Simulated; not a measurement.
# C2H (SMILES [C]#C): levels of theory compared

Aim: a comparison of 6 runs (U-revPBE/STO-3G, RPA@PBE/STO-3G, UMP2/STO-3G, UCCSDT/STO-3G, UCCSDTQ/STO-3G, UCCSD(T)/STO-3G) of C2H. 

The calculation is run with an electronic-structure code.

38 further runs of the same task are left out: 12 that didn't finish, 26 set aside as unsound or not needed.

**Experimental background.**

For the free radical in its $X\,^2\Sigma^+$ ground state, the proton hyperfine constants are $b_F = 44.4788 \pm 0.0082$ MHz and $c = 12.239 \pm 0.023$ MHz (one standard deviation), from a fit of radio lines of cold prestellar cores together with earlier laboratory lines [1]. Both are effective values of the vibrational ground state, not of the equilibrium geometry. The first corresponds to the isotropic coupling; the second is the Frosch–Foley constant, and the axial component of the traceless dipolar tensor is two thirds of it.

The bending fundamental, quoted from earlier infrared work, is $371.6034 \pm 0.0004$ cm$^{-1}$ [2].

Diode laser absorption of the gas, after 193 nm photolysis of CF$_3$C$_2$H in argon, places $^2\Sigma^+$ levels at 6695.678 and 7088 cm$^{-1}$ and a $^2\Pi$ level at 7110 cm$^{-1}$ [2]. Their symmetries follow from rotational and fine structure, their vibronic character from comparison with published calculations [2]. Because they mix the $X$ and $A$ electronic states, they test a vibronic treatment of coupled surfaces, not harmonic frequencies or vertical excitation energies.

A strong band at 7064 cm$^{-1}$ in solid neon, also quoted from earlier work, has been attributed to a $^2\Pi$ and a $^2\Sigma^+$ band together [2]. It lies 24 and 46 cm$^{-1}$ below the two upper gas-phase levels, which are the better reference for the free molecule.

Sources

[1] "CCH in prestellar cores" (2009, arXiv:0908.1176)
[2] "The near-infrared spectrum of ethynyl radical" (2016, arXiv:1608.02624)

The runs below aren't set against these values.

**1. The system as given**

C2H has 3 atoms, charge 0, and is taken as a doublet. SMILES: `[C]#C`. The C2–C1 distance was set to 1.500 Å, away from the relaxed value.

Bond lengths: C1–C2 1.500 Å, C2–H3 1.066 Å. Angles: C1–C2–H3 179.9°.

**2. The energy at U-revPBE/STO-3G (run 1)**

molecule.yaml reads:

```yaml
crystal:
  periodic: [false, false, false]
  atoms:
    - symbol: C
      position_ang: [0.775111, 1.103265, 0.548233]
    - symbol: C
      position_ang: [-0.023900, -0.034000, -0.016400]
    - symbol: H
      position_ang: [-0.591400, -0.841800, -0.418800]
basis:
  gaussian:
    orbitals: STO-3G
total_charge: 0
magnetization:
  spin_polarized: true
  initial_magnetization: 1
hamiltonian:
  xc: {name: revPBE}
accuracy: high
```

Started as:

```bash
$ dft run molecule.yaml --threads 1 --pin off --max-ram 2610MiB --events-out events.jsonl --progress --plain --runs-dir runs
```

Standard output:

```text
Warning: RAYON_NUM_THREADS=1 ignored (pool sized by the plan → 1); use --threads N
Functional definition: revPBE
  name "revPBE"
  parameter kappa = 1.245
  parameter beta = 0.06672455060314922
  exchange = pbe_x(kappa = kappa, mu = beta*pi^2/3)
  correlation = pbe_c(beta = beta)
168 factors; integrals over basis functions are off by at most 4.2e-9 eV
mean field evaluation 1: about -2056.1612 eV, gradient 7.7e0 eV
mean field evaluation 2: about -2039.2591 eV, gradient 5.0e1 eV
mean field evaluation 4: about -2056.5839 eV, gradient 4.6e-1 eV
mean field evaluation 8: about -2056.5284 eV, gradient 2.6e-2 eV
mean field evaluation 16: about -2056.5285 eV, gradient 3.7e-6 eV
mean field evaluation 32: about -2056.5281 eV, gradient 1.4e-1 eV
mean field evaluation 64: about -2055.5743 eV, gradient 3.4e0 eV
mean field -2056.52847339 eV, -75.5760274319 hartree, gradient 1.9e-8 eV, S^2 0.755127; 6 other end points of the search recorded, 0 dependent functions left out
reference -2056.52847497 eV, -75.5760274902 hartree; 7, 6 occupied and 4, 5 virtual orbitals, 168 factors
Total energy: -2056.52847497 eV, -75.5760274902 hartree
```

Wall time 4.8 s (1 thread of Arm Neoverse V1, shared host); peak memory 0.094 GiB.

**3. The energy at RPA@PBE/STO-3G (run 2)**

input.yaml reads:

```yaml
crystal:
  periodic: [false, false, false]
  atoms:
    - {symbol: C, position_ang: [0.775111, 1.103265, 0.548233]}
    - {symbol: C, position_ang: [-0.023900, -0.034000, -0.016400]}
    - {symbol: H, position_ang: [-0.591400, -0.841800, -0.418800]}
basis:
  gaussian:
    orbitals: STO-3G
accuracy: high
magnetization:
  spin_polarized: true
  initial_magnetization: 1
correlation:
  method: rpa
  frozen_orbitals: {C: 1, H: 0}
hamiltonian:
  xc: pbe
```

Started as:

```bash
$ dft run input.yaml --threads 1 --pin off --max-ram 2610MiB --events-out events.jsonl --progress --plain --runs-dir runs
```

Standard output, shortened:

```text
Warning: RAYON_NUM_THREADS=1 ignored (pool sized by the plan → 1); use --threads N
Functional definition: PBE
  name "PBE"
[...]
168 factors; integrals over basis functions are off by at most 4.2e-9 eV
[...]
mean field -2053.91253882 eV, -75.4798936096 hartree, gradient 3.2e-10 eV, S^2 0.754624; 9 other end points of the search recorded, 0 dependent functions left out
2 core orbitals not correlated: weight in the atoms' cores, before any rotation towards them, 1.000 or more for the frozen orbitals, at most 0.000 for the correlated occupied ones
reference -2043.03646214 eV, -75.0802051638 hartree; 5, 4 occupied and 4, 5 virtual orbitals, 168 factors
Total energy: -2049.63870961 eV, -75.3228332832 hartree
```

Run time: 18 s. Hardware: 1 thread of Arm Neoverse V1, shared host; peak memory 0.097 GiB.

Runs 3 to 5 aren't shown in full; the table further down has their settings and results.

**4. The energy at UCCSD(T)/STO-3G (run 6)**

job.yaml reads:

```yaml
crystal:
  periodic: [false, false, false]
  atoms:
    - symbol: C
      position_ang: [0.775111, 1.103265, 0.548233]
    - symbol: C
      position_ang: [-0.023900, -0.034000, -0.016400]
    - symbol: H
      position_ang: [-0.591400, -0.841800, -0.418800]
basis:
  gaussian:
    orbitals: STO-3G
magnetization:
  spin_polarized: true
  initial_magnetization: 1
correlation:
  method: ccsd_t
  frozen_orbitals: {C: 1, H: 0}
accuracy: high
scf:
  omitted_lower_state_checks: [cluster_reference, increment]
```

Started as:

```bash
$ dft run job.yaml --threads 1 --pin off --max-ram 2610MiB --events-out events.jsonl --progress --plain --runs-dir runs
```

Standard output, shortened:

```text
Warning: RAYON_NUM_THREADS=1 ignored (pool sized by the plan → 1); use --threads N
Functional definition: HF
  name "HF"
[...]
168 factors; integrals over basis functions are off by at most 4.2e-9 eV
[...]
mean field -2044.57858890 eV, -75.1368772769 hartree, gradient 1.2e-8 eV, S^2 2.305298; 8 other end points of the search recorded, 0 dependent functions left out
2 core orbitals not correlated: weight in the atoms' cores, before any rotation towards them, 1.000 or more for the frozen orbitals, at most 0.000 for the correlated occupied ones
reference -2044.57858890 eV, -75.1368772769 hartree; 5, 4 occupied and 4, 5 virtual orbitals, 168 factors
second order -1.21815515 eV of doubles, -0.00000000 eV of singles
cycle   1  -1.55398648 eV  change   -3.4e-1 eV  update   7.8e-2
[...]
cycle  37  -2.89118934 eV  change  -1.8e-10 eV  update  1.5e-10
perturbative correction -0.04697648 eV, -0.0017263537 hartree
Total energy: -2047.51675472 eV, -75.2448528791 hartree
Checks for a lower state left out: cluster_reference, increment
```

Wall time 0.4 s (1 thread of Arm Neoverse V1, shared host).

**5. Overview of the runs**

```
run            level  frozen core orbitals  energy (Eh)   ⟨S²⟩  wall time
  1  U-revPBE/STO-3G                     –   -75.576027  0.755      4.8 s
  2   RPA@PBE/STO-3G                     2   -75.322833  0.755       18 s
  3      UMP2/STO-3G                     2   -75.181644  2.305      0.2 s
  4    UCCSDT/STO-3G                     2   -75.246964  2.305     0.97 s
  5   UCCSDTQ/STO-3G                     2   -75.251068  2.305       25 s
  6  UCCSD(T)/STO-3G                     2   -75.244853  2.305      0.4 s
```

**6. Results**

| quantity | value |
| --- | --- |
| run 6: total energy | -75.24485 Eh |
| run 6: correlation energy (2 core orbitals frozen) | -108.0 mEh |
| run 6: (T) correction | -1.73 mEh |
| run 6: ⟨S²⟩ of the reference determinant | 2.305 |
| run 6: T1 diagnostic | 0.104 |

In words: In runs 1, 2, 3, 4, 5, 6 the basis is minimal, so the values are rough. Spin contamination of the reference: run 3 ⟨S²⟩ = 2.31, run 4 ⟨S²⟩ = 2.31, run 5 ⟨S²⟩ = 2.31, run 6 ⟨S²⟩ = 2.31. Where it is this large, the reference is a mixture of spin states, and values that rest on it are in doubt. All runs together took 49 s, the longest 25 s.
